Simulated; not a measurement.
# H4NOPS: a spread of methods and bases

Aim: run H4NOPS under a spread of inputs, and see what each costs and gives.

Program: an electronic-structure code, Gaussian basis. Level of theory: the settings change from run to run. These are calculated values, not measurements.

### 1 The geometry

An earlier PBE0-D4 in a triple-zeta def2 set relaxation fixed the geometry.

SMILES `NP(O)S`, 8 atoms, charge 0, spin multiplicity 1.

Atoms are counted from 1 here; the program's logs count them from 0.

Bond lengths: N1–P2 1.673 Å, N1–H5 1.011 Å, N1–H6 1.007 Å, P2–O3 1.654 Å, P2–S4 2.126 Å, O3–H7 0.962 Å, S4–H8 1.343 Å. Angles: P2–N1–H5 120.0°, P2–N1–H6 116.3°, H5–N1–H6 113.3°, N1–P2–O3 105.4°, N1–P2–S4 93.4°, O3–P2–S4 98.9°, P2–O3–H7 109.3°, P2–S4–H8 94.4°.

As a file:

| atom | x (Å) | y (Å) | z (Å) |
| --- | --- | --- | --- |
| N1 | -0.2170 | 1.3702 | 0.3348 |
| P2 | -0.1497 | -0.2773 | 0.6165 |
| O3 | 1.2613 | -0.7842 | -0.0829 |
| S4 | -1.4874 | -0.7312 | -0.9720 |
| H5 | -0.0244 | 1.7339 | -0.5883 |
| H6 | 0.1214 | 1.9637 | 1.0751 |
| H7 | 1.7680 | -1.2942 | 0.5563 |
| H8 | -1.1801 | -2.0380 | -0.9952 |

### 2 r2SCAN/def2-TZVPP

Options: D4 dispersion.

File in.yaml:

```yaml
crystal:
  periodic: [false, false, false]
  atoms:
    - {symbol: N, position_ang: [-0.216978, 1.370202, 0.334829]}
    - {symbol: P, position_ang: [-0.149713, -0.277285, 0.616463]}
    - {symbol: O, position_ang: [1.261308, -0.784247, -0.082947]}
    - {symbol: S, position_ang: [-1.487353, -0.731191, -0.972010]}
    - {symbol: H, position_ang: [-0.024443, 1.733903, -0.588332]}
    - {symbol: H, position_ang: [0.121396, 1.963702, 1.075121]}
    - {symbol: H, position_ang: [1.767984, -1.294177, 0.556337]}
    - {symbol: H, position_ang: [-1.180101, -2.038005, -0.995161]}
basis:
  gaussian: {orbitals: def2-TZVPP}
hamiltonian: {xc: {name: r2SCAN}, dispersion: d4}
output: {forces: true}
```

The run is started by

```
> dft run in.yaml --threads 2 --pin off --events-out ev --progress --plain --max-ram 4352MiB
```

Standard output (excerpt; [...] marks lines left out):

```text
Functional definition: r2SCAN
  name "r2SCAN"
  cite "Furness, Kaplan, Ning, Perdew & Sun, J. Phys. Chem. Lett. 11, 8208 (2020) doi:10.1021/acs.jpclett.0c02405"
  cite "Furness, Kaplan, Ning, Perdew & Sun, J. Phys. Chem. Lett. 11, 9248 (2020) doi:10.1021/acs.jpclett.0c03077"
  parent r2scan
[...]
1113 factors; their error is unknown
[...]
mean field -23726.84186629 eV, -871.9453559552 hartree, gradient 1.0e-5 eV, S^2 0.000000; 0 other end points of the search recorded, 0 dependent functions left out
[...]
reference -23726.84187621 eV, -871.9453563196 hartree; 25, 25 occupied and 177, 177 virtual orbitals, 1113 factors
Total energy: -23726.88490528 eV, -871.9469376089 hartree
Atom 0 at    -0.216978     1.370202     0.334829 Å, force    -0.054488     0.111366    -0.000496 eV/Å
Atom 1 at    -0.149713    -0.277285     0.616463 Å, force    -0.083697    -0.046902     0.251189 eV/Å
Atom 2 at     1.261308    -0.784247    -0.082947 Å, force     0.183552    -0.054845    -0.125760 eV/Å
Atom 3 at    -1.487353    -0.731191    -0.972010 Å, force    -0.104205    -0.020005    -0.126758 eV/Å
Atom 4 at    -0.024443     1.733903    -0.588332 Å, force     0.013502     0.028745    -0.030152 eV/Å
Atom 5 at     0.121396     1.963702     1.075121 Å, force     0.019477     0.020760     0.002053 eV/Å
Atom 6 at     1.767984    -1.294177     0.556337 Å, force     0.024288    -0.028357     0.028182 eV/Å
Atom 7 at    -1.180101    -2.038005    -0.995161 Å, force     0.001570    -0.010760     0.001742 eV/Å
Dipole moment:     0.404539     0.072164     0.209802 e Å
```

Run time: 6 s. Hardware: 2 threads of Arm Neoverse V1, shared host.

Largest force 0.269 eV/Å, dipole 2.22 D.

### 3 wB97X-V/6-31++G**

Options: the search for lower states set to light.

in.yaml: that of step 2 with these lines changed.

```diff
@@ -12,4 +12,4 @@
 basis:
-  gaussian: {orbitals: def2-TZVPP}
-hamiltonian: {xc: {name: r2SCAN}, dispersion: d4}
-output: {forces: true}
+  gaussian: {orbitals: "6-31++G**"}
+hamiltonian: {xc: {name: wB97X-V}}
+scf: {lower_state_search: light}
```

Launched as before.

Standard output (excerpt; [...] marks lines left out):

```text
Functional definition: wB97X-V
  name "wB97X-V"
  cite "Mardirossian & Head-Gordon, Phys. Chem. Chem. Phys. 16, 9904 (2014) doi:10.1039/C3CP54374A"
  cite "Becke, J. Chem. Phys. 107, 8554 (1997) doi:10.1063/1.475007"
  cite "Vydrov & Van Voorhis, J. Chem. Phys. 133, 244103 (2010) doi:10.1063/1.3521275"
[...]
      + integral(e_c_pw_opposite_spin*poly(b97_u_opposite, cos0, cos1)) + vv10(b, c)
1111 factors; their error is unknown
277 factors; integrals over basis functions are off by at most 1.8e-5 eV
[...]
mean field -23722.42521731 eV, -871.7830470987 hartree, gradient 1.5e-5 eV, S^2 0.000000; 0 other end points of the search recorded, 0 dependent functions left out
reference -23722.42521380 eV, -871.7830469699 hartree; 25, 25 occupied and 83, 83 virtual orbitals, 1111 factors
Total energy: -23722.42521380 eV, -871.7830469699 hartree
```

Wall time 7 s (2 threads of Arm Neoverse V1, shared host).

### 4 r2SCAN0/ANO-RCC-VTZP

This run has atoms shaken by 0.08 Å.

File in.yaml:

```yaml
crystal:
  periodic: [false, false, false]
  atoms:
    - {symbol: N, position_ang: [-0.192130, 1.375400, 0.318100]}
    - {symbol: P, position_ang: [-0.083921, -0.228376, 0.653613]}
    - {symbol: O, position_ang: [1.289323, -0.896445, 0.008388]}
    - {symbol: S, position_ang: [-1.425601, -0.734088, -1.074897]}
    - {symbol: H, position_ang: [0.003952, 1.749490, -0.552888]}
    - {symbol: H, position_ang: [0.071834, 2.052756, 0.899867]}
    - {symbol: H, position_ang: [1.860033, -1.282313, 0.577547]}
    - {symbol: H, position_ang: [-1.181131, -2.147086, -1.075597]}
basis:
  gaussian: {orbitals: ANO-RCC-VTZP}
hamiltonian: {xc: {name: r2SCAN0}}
```

Same command.

Standard output (excerpt; [...] marks lines left out):

```text
Functional definition: r2SCAN0
  name "r2SCAN0"
  cite "Bursch, Neugebauer, Ehlert & Grimme, J. Chem. Phys. 156, 134105 (2022) doi:10.1063/5.0086040"
  cite "Furness, Kaplan, Ning, Perdew & Sun, J. Phys. Chem. Lett. 11, 8208 (2020) doi:10.1021/acs.jpclett.0c02405"
  cite "Furness, Kaplan, Ning, Perdew & Sun, J. Phys. Chem. Lett. 11, 9248 (2020) doi:10.1021/acs.jpclett.0c03077"
  parent r2scan
[...]
1399 factors; their error is unknown
[...]
mean field -23779.95547114 eV, -873.8972449316 hartree, gradient 5.5e-5 eV, S^2 0.000000; 0 other end points of the search recorded, 0 dependent functions left out
reference -23779.95548856 eV, -873.8972455717 hartree; 25, 25 occupied and 159, 159 virtual orbitals, 1399 factors
Total energy: -23779.95548856 eV, -873.8972455717 hartree
Relativity: scalar
```

It took 9.5 s on 2 threads of Arm Neoverse V1, shared host.

### 5 wB97X-V/STO-3G

Options: atoms shaken by 0.15 Å.

File in.yaml:

```yaml
crystal:
  periodic: [false, false, false]
  atoms:
    - {symbol: N, position_ang: [-0.015377, 1.636504, 0.253030]}
    - {symbol: P, position_ang: [-0.273343, -0.126552, 0.667478]}
    - {symbol: O, position_ang: [1.412253, -0.519784, -0.272822]}
    - {symbol: S, position_ang: [-1.178240, -0.889916, -0.926497]}
    - {symbol: H, position_ang: [-0.002850, 1.967384, -0.710308]}
    - {symbol: H, position_ang: [0.106676, 2.024540, 1.060837]}
    - {symbol: H, position_ang: [1.924275, -1.422911, 0.649324]}
    - {symbol: H, position_ang: [-1.106046, -2.232342, -1.170252]}
basis:
  gaussian: {orbitals: STO-3G}
hamiltonian: {xc: {name: wB97X-V}}
output: {forces: true}
```

Same command.

Standard output (excerpt; [...] marks lines left out):

```text
Functional definition: wB97X-V
  name "wB97X-V"
  cite "Mardirossian & Head-Gordon, Phys. Chem. Chem. Phys. 16, 9904 (2014) doi:10.1039/C3CP54374A"
  cite "Becke, J. Chem. Phys. 107, 8554 (1997) doi:10.1063/1.475007"
  cite "Vydrov & Van Voorhis, J. Chem. Phys. 133, 244103 (2010) doi:10.1063/1.3521275"
[...]
      + integral(e_c_pw_opposite_spin*poly(b97_u_opposite, cos0, cos1)) + vv10(b, c)
392 factors; integrals over basis functions are off by at most 2.5e-5 eV
159 factors; integrals over basis functions are off by at most 1.8e-6 eV
[...]
mean field -23444.20551885 eV, -861.5586617643 hartree, gradient 4.7e-5 eV, S^2 0.000000; 0 other end points of the search recorded, 0 dependent functions left out
[...]
reference -23444.20551776 eV, -861.5586617245 hartree; 25, 25 occupied and 7, 7 virtual orbitals, 392 factors
Total energy: -23444.20551776 eV, -861.5586617245 hartree
Atom 0 at    -0.015377     1.636504     0.253030 Å, force    -3.133042    -9.323800    -6.798110 eV/Å
Atom 1 at    -0.273343    -0.126552     0.667478 Å, force     6.776476     1.950993     0.489563 eV/Å
Atom 2 at     1.412253    -0.519784    -0.272822 Å, force     0.238595    -4.171981     7.045293 eV/Å
Atom 3 at    -1.178240    -0.889916    -0.926497 Å, force    -4.158140     0.070719    -5.243313 eV/Å
Atom 4 at    -0.002850     1.967384    -0.710308 Å, force     0.270417     0.876531     0.176589 eV/Å
Atom 5 at     0.106676     2.024540     1.060837 Å, force     1.455773     5.757909     7.320964 eV/Å
Atom 6 at     1.924275    -1.422911     0.649324 Å, force    -2.368496     4.454004    -4.596738 eV/Å
Atom 7 at    -1.106046    -2.232342    -1.170252 Å, force     0.918417     0.385624     1.605753 eV/Å
Dipole moment:    -0.134920    -0.059680     0.258671 e Å
```

It took 3.3 s on 2 threads of Arm Neoverse V1, shared host.

Largest force 11.957 eV/Å, dipole 1.43 D.

### 6 B3LYP5/x2c-TZVPPall

File in.yaml:

```yaml
crystal:
  periodic: [false, false, false]
  atoms:
    - {symbol: N, position_ang: [-0.216978, 1.370202, 0.334829]}
    - {symbol: P, position_ang: [-0.149713, -0.277285, 0.616463]}
    - {symbol: O, position_ang: [1.261308, -0.784247, -0.082947]}
    - {symbol: S, position_ang: [-1.487353, -0.731191, -0.972010]}
    - {symbol: H, position_ang: [-0.024443, 1.733903, -0.588332]}
    - {symbol: H, position_ang: [0.121396, 1.963702, 1.075121]}
    - {symbol: H, position_ang: [1.767984, -1.294177, 0.556337]}
    - {symbol: H, position_ang: [-1.180101, -2.038005, -0.995161]}
basis:
  gaussian: {orbitals: x2c-TZVPPall}
hamiltonian: {xc: {name: B3LYP5}}
output: {forces: true}
```

Same command.

Standard output (excerpt; [...] marks lines left out):

```text
Functional definition: B3LYP5
  name "B3LYP5"
  cite "Stephens, Devlin, Chabalowski & Frisch, J. Phys. Chem. 98, 11623 (1994) doi:10.1021/j100096a001"
  cite "Becke, Phys. Rev. A 38, 3098 (1988) doi:10.1103/PhysRevA.38.3098"
  cite "Lee, Yang & Parr, Phys. Rev. B 37, 785 (1988) doi:10.1103/PhysRevB.37.785"
  cite "Vosko, Wilk & Nusair, Can. J. Phys. 58, 1200 (1980) doi:10.1139/p80-159"
[...]
1145 factors; their error is unknown
[...]
mean field -23780.26837325 eV, -873.9087438720 hartree, gradient 5.2e-5 eV, S^2 0.000000; 0 other end points of the search recorded, 0 dependent functions left out
[...]
reference -23780.26860623 eV, -873.9087524341 hartree; 25, 25 occupied and 177, 177 virtual orbitals, 1145 factors
Total energy: -23780.26860623 eV, -873.9087524341 hartree
Relativity: scalar
Atom 0 at    -0.216978     1.370202     0.334829 Å, force    -0.007078     0.258145    -0.015932 eV/Å
Atom 1 at    -0.149713    -0.277285     0.616463 Å, force    -0.108680    -0.086413     0.418465 eV/Å
Atom 2 at     1.261308    -0.784247    -0.082947 Å, force     0.292111    -0.108470    -0.100489 eV/Å
Atom 3 at    -1.487353    -0.731191    -0.972010 Å, force    -0.248541    -0.112496    -0.258086 eV/Å
Atom 4 at    -0.024443     1.733903    -0.588332 Å, force     0.007062     0.052591    -0.008474 eV/Å
Atom 5 at     0.121396     1.963702     1.075121 Å, force     0.013026     0.043506    -0.003871 eV/Å
Atom 6 at     1.767984    -1.294177     0.556337 Å, force     0.069376    -0.030664    -0.007239 eV/Å
Atom 7 at    -1.180101    -2.038005    -0.995161 Å, force    -0.017276    -0.016198    -0.024374 eV/Å
Dipole moment:     0.374684     0.065018     0.233960 e Å
```

Wall time 5 s (2 threads of Arm Neoverse V1, shared host); peak memory 0.49 GiB.

Largest force 0.441 eV/Å, dipole 2.14 D.

### 7 wB97X-V/aug-cc-pVTZ

Options: unrestricted orbitals.

in.yaml: that of step 6 with these lines changed.

```diff
@@ -12,4 +12,5 @@
 basis:
-  gaussian: {orbitals: x2c-TZVPPall}
-hamiltonian: {xc: {name: B3LYP5}}
+  gaussian: {orbitals: aug-cc-pVTZ}
+magnetization: {spin_polarized: true, initial_magnetization: 0}
+hamiltonian: {xc: {name: wB97X-V}}
 output: {forces: true}
```

Same command.

Standard output (excerpt; [...] marks lines left out):

```text
Functional definition: wB97X-V
  name "wB97X-V"
  cite "Mardirossian & Head-Gordon, Phys. Chem. Chem. Phys. 16, 9904 (2014) doi:10.1039/C3CP54374A"
  cite "Becke, J. Chem. Phys. 107, 8554 (1997) doi:10.1063/1.475007"
  cite "Vydrov & Van Voorhis, J. Chem. Phys. 133, 244103 (2010) doi:10.1063/1.3521275"
[...]
      + integral(e_c_pw_opposite_spin*poly(b97_u_opposite, cos0, cos1)) + vv10(b, c)
1363 factors; their error is unknown
419 factors; integrals over basis functions are off by at most 2.4e-5 eV
[...]
mean field -23725.81982289 eV, -871.9077965531 hartree, gradient 6.3e-5 eV, S^2 0.000000; 0 other end points of the search recorded, 0 dependent functions left out
[...]
reference -23725.81982000 eV, -871.9077964468 hartree; 25, 25 occupied and 259, 259 virtual orbitals, 1363 factors
Total energy: -23725.81982000 eV, -871.9077964468 hartree
Atom 0 at    -0.216978     1.370202     0.334829 Å, force     0.019782     0.303386    -0.011597 eV/Å
Atom 1 at    -0.149713    -0.277285     0.616463 Å, force    -0.262466    -0.162788     0.200718 eV/Å
Atom 2 at     1.261308    -0.784247    -0.082947 Å, force     0.238339    -0.084876    -0.101327 eV/Å
Atom 3 at    -1.487353    -0.731191    -0.972010 Å, force    -0.004289    -0.090002    -0.042266 eV/Å
Atom 4 at    -0.024443     1.733903    -0.588332 Å, force    -0.001563     0.001045    -0.011276 eV/Å
Atom 5 at     0.121396     1.963702     1.075121 Å, force     0.013377     0.031009     0.011251 eV/Å
Atom 6 at     1.767984    -1.294177     0.556337 Å, force     0.028481    -0.006491    -0.024081 eV/Å
Atom 7 at    -1.180101    -2.038005    -0.995161 Å, force    -0.031662     0.008717    -0.021422 eV/Å
Dipole moment:     0.382048     0.064007     0.223458 e Å
```

It took 37 s on 2 threads of Arm Neoverse V1, shared host; peak memory 1.1 GiB.

Largest force 0.368 eV/Å, dipole 2.15 D, ⟨S²⟩ 0.000.

### 8 PBE/STO-3G

Options: finite nuclei, D4 dispersion.

in.yaml: that of step 7 with these lines changed.

```diff
@@ -12,5 +12,3 @@
 basis:
-  gaussian: {orbitals: aug-cc-pVTZ}
-magnetization: {spin_polarized: true, initial_magnetization: 0}
-hamiltonian: {xc: {name: wB97X-V}}
-output: {forces: true}
+  gaussian: {orbitals: STO-3G, nuclear_model: gaussian}
+hamiltonian: {xc: {name: PBE}, dispersion: d4}
```

The command is unchanged.

Standard output:

```text
Functional definition: PBE
  name "PBE"
  cite "Perdew, Burke & Ernzerhof, Phys. Rev. Lett. 77, 3865 (1996) doi:10.1103/PhysRevLett.77.3865"
  parent pbe
  parameter kappa = 0.804
  parameter beta = 0.06672455060314922
  exchange = pbe_x(kappa = kappa, mu = beta*pi^2/3)
  correlation = pbe_c(beta = beta)
392 factors; integrals over basis functions are off by at most 3.2e-5 eV
mean field evaluation 1: about -23435.4837 eV, gradient 2.8e1 eV
mean field evaluation 2: about -23432.8669 eV, gradient 4.0e1 eV
mean field evaluation 4: about -23438.0362 eV, gradient 2.5e0 eV
mean field evaluation 8: about -23438.0193 eV, gradient 7.4e-2 eV
mean field -23438.01934262 eV, -861.3313239811 hartree, gradient 1.4e-5 eV, S^2 0.000000; 0 other end points of the search recorded, 0 dependent functions left out
reference -23438.01936450 eV, -861.3313247853 hartree; 25, 25 occupied and 7, 7 virtual orbitals, 392 factors
Total energy: -23438.20813380 eV, -861.3382619290 hartree
```

It took 0.55 s on 2 threads of Arm Neoverse V1, shared host.

### 9 LC-wPBE/cc-pVTZ-DK

Set apart from the defaults: the search for lower states set to light.

in.yaml: that of step 8 with these lines changed.

```diff
@@ -12,3 +12,5 @@
 basis:
-  gaussian: {orbitals: STO-3G, nuclear_model: gaussian}
-hamiltonian: {xc: {name: PBE}, dispersion: d4}
+  gaussian: {orbitals: cc-pVTZ-DK}
+hamiltonian: {xc: {name: LC-wPBE}}
+scf: {lower_state_search: light}
+output: {forces: true}
```

Launched as before.

Standard output (excerpt; [...] marks lines left out):

```text
Functional definition: LC-wPBE
  name "LC-wPBE"
  cite "Vydrov & Scuseria, J. Chem. Phys. 125, 234109 (2006) doi:10.1063/1.2409292"
  cite "Heyd & Scuseria, J. Chem. Phys. 120, 7274 (2004) doi:10.1063/1.1668634"
  cite "Ernzerhof & Perdew, J. Chem. Phys. 109, 3313 (1998) doi:10.1063/1.476928"
  cite "Perdew, Burke & Ernzerhof, Phys. Rev. Lett. 77, 3865 (1996) doi:10.1103/PhysRevLett.77.3865"
  parent pbe
[...]
1125 factors; their error is unknown
308 factors; integrals over basis functions are off by at most 2.7e-5 eV
[...]
mean field -23776.37331693 eV, -873.7656031924 hartree, gradient 2.8e-5 eV, S^2 0.000000; 0 other end points of the search recorded, 0 dependent functions left out
[...]
reference -23776.37331693 eV, -873.7656031926 hartree; 25, 25 occupied and 159, 159 virtual orbitals, 1125 factors
Total energy: -23776.37331693 eV, -873.7656031926 hartree
Relativity: scalar
Atom 0 at    -0.216978     1.370202     0.334829 Å, force     0.089554     0.148161    -0.004316 eV/Å
Atom 1 at    -0.149713    -0.277285     0.616463 Å, force    -0.158067    -0.039462    -0.126631 eV/Å
Atom 2 at     1.261308    -0.784247    -0.082947 Å, force     0.064775    -0.039652     0.037539 eV/Å
Atom 3 at    -1.487353    -0.731191    -0.972010 Å, force     0.148318    -0.119067     0.120829 eV/Å
Atom 4 at    -0.024443     1.733903    -0.588332 Å, force    -0.026989    -0.062240     0.081804 eV/Å
Atom 5 at     0.121396     1.963702     1.075121 Å, force    -0.027579    -0.035390    -0.041737 eV/Å
Atom 6 at     1.767984    -1.294177     0.556337 Å, force    -0.049132     0.043895    -0.060217 eV/Å
Atom 7 at    -1.180101    -2.038005    -0.995161 Å, force    -0.040881     0.103755    -0.007271 eV/Å
Dipole moment:     0.410168     0.067926     0.238035 e Å
```

Run time: 3.8 s. Hardware: 2 threads of Arm Neoverse V1, shared host.

Largest force 0.225 eV/Å, dipole 2.30 D.

### 10 B97/def2-TZVP

Options: atoms shaken by 0.08 Å, high accuracy.

File in.yaml:

```yaml
crystal:
  periodic: [false, false, false]
  atoms:
    - {symbol: N, position_ang: [-0.185066, 1.277439, 0.423090]}
    - {symbol: P, position_ang: [-0.146732, -0.166823, 0.848473]}
    - {symbol: O, position_ang: [1.251294, -0.895168, -0.080246]}
    - {symbol: S, position_ang: [-1.507400, -0.717702, -0.903625]}
    - {symbol: H, position_ang: [-0.006771, 1.702487, -0.562338]}
    - {symbol: H, position_ang: [0.220048, 2.019605, 1.005141]}
    - {symbol: H, position_ang: [1.766391, -1.389584, 0.580252]}
    - {symbol: H, position_ang: [-1.063768, -2.063928, -1.097996]}
basis:
  gaussian: {orbitals: def2-TZVP}
hamiltonian: {xc: {name: B97}}
accuracy: high
output: {forces: true}
```

Launched as before.

Standard output (excerpt; [...] marks lines left out):

```text
Functional definition: B97
  name "B97"
  cite "Becke, J. Chem. Phys. 107, 8554 (1997) doi:10.1063/1.475007"
[...]
      + integral(e_c_pw_opposite_spin*poly(b97_u_opposite, cos0, cos1, cos2))
2889 factors; integrals over basis functions are off by at most 3.9e-9 eV
[...]
mean field -23724.83208989 eV, -871.8714980348 hartree, gradient 3.1e-8 eV, S^2 0.000000; 0 other end points of the search recorded, 0 dependent functions left out
[...]
reference -23724.83209197 eV, -871.8714981111 hartree; 25, 25 occupied and 135, 135 virtual orbitals, 2889 factors
Total energy: -23724.83209197 eV, -871.8714981111 hartree
Atom 0 at    -0.185066     1.277439     0.423090 Å, force     1.283523     9.499383    -3.572029 eV/Å
Atom 1 at    -0.146732    -0.166823     0.848473 Å, force     1.002619    -8.147369    -1.357160 eV/Å
Atom 2 at     1.251294    -0.895168    -0.080246 Å, force    -1.232885     0.707494     1.917862 eV/Å
Atom 3 at    -1.507400    -0.717702    -0.903625 Å, force     0.686038    -1.603680     0.752869 eV/Å
Atom 4 at    -0.006771     1.702487    -0.562338 Å, force    -0.767176    -1.661171     1.745544 eV/Å
Atom 5 at     0.220048     2.019605     1.005141 Å, force    -0.417590    -0.646282     0.452367 eV/Å
Atom 6 at     1.766391    -1.389584     0.580252 Å, force    -0.076383     0.136983    -0.276784 eV/Å
Atom 7 at    -1.063768    -2.063928    -1.097996 Å, force    -0.478145     1.714643     0.337330 eV/Å
Dipole moment:     0.372595     0.392536     0.344329 e Å
```

Wall time 31 s (2 threads of Arm Neoverse V1, shared host); peak memory 0.89 GiB.

Largest force 10.230 eV/Å, dipole 3.08 D.

### 11 The runs in one table

| level | charge | multiplicity | geometry | functions | energy (eV) | time |
| --- | --- | --- | --- | --- | --- | --- |
| r2SCAN/def2-TZVPP | 0 | 1 | relaxed | 202 | -23726.885 | 6 s |
| wB97X-V/6-31++G** | 0 | 1 | relaxed | 108 | -23722.425 | 7 s |
| r2SCAN0/ANO-RCC-VTZP | 0 | 1 | shaken | 184 | -23779.955 | 9.5 s |
| wB97X-V/STO-3G | 0 | 1 | shaken | 32 | -23444.206 | 3.3 s |
| B3LYP5/x2c-TZVPPall | 0 | 1 | relaxed | 202 | -23780.269 | 5 s |
| wB97X-V/aug-cc-pVTZ | 0 | 1 | relaxed | 284 | -23725.820 | 37 s |
| PBE/STO-3G | 0 | 1 | relaxed | 32 | -23438.208 | 0.55 s |
| LC-wPBE/cc-pVTZ-DK | 0 | 1 | relaxed | 184 | -23776.373 | 3.8 s |
| B97/def2-TZVP | 0 | 1 | shaken | 160 | -23724.832 | 31 s |

### 12 Results

```
                                         quantity                      value
                                             runs                          9
                                         quickest         PBE/STO-3G, 0.55 s
                                          slowest  wB97X-V/aug-cc-pVTZ, 37 s
spread of total energies, same state and geometry                   342.1 eV
                  dipole, same state and geometry             2.14 to 2.30 D
```

In words: Run time spans a factor of 67, from PBE/STO-3G to wB97X-V/aug-cc-pVTZ. The jobs differ in tasks and options as well as level. Total energies at one charge and spin differ by 342 eV between levels, so only differences within one level mean anything. Some of these runs are scalar-relativistic and others not, which shifts the totals of all-electron atoms past neon by eV; core potentials, where a basis has them, take the core out of the total altogether. At the PBE0-D4/def2-TZVP geometry and in the same state, runs without warnings or point charges leave forces up to 0.44 eV/Å (B3LYP5/x2c-TZVPPall), against 12.0 eV/Å where the atoms were moved. At that geometry and state the dipole changes by 7 % between the lowest and highest value.
